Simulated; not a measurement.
Q: Ir (fcc (Cu type), Fm-3m) is relaxed with r²SCAN in a plane-wave PAW code. What lattice parameters of the conventional cell result?

A: a = 3.845 Å.

Measured, for comparison: a (Å) 3.831 [static lattice; 0 K; as given in Daniel Mejia-Rodriguez, S. B. Trickey, Physical review. B. (2018), arXiv:1807.09216] against 3.845. The calculation is for a static lattice.

Symmetry was held in the r²SCAN relaxation. No spin polarisation was allowed. Spin–orbit coupling is left out wherever it is not named.

Potentials: the earlier of the program's two PAW sets. The files were generated under PBE; for other functionals the program regenerates the frozen cores, and for LDA and PBEsol the local potential too.
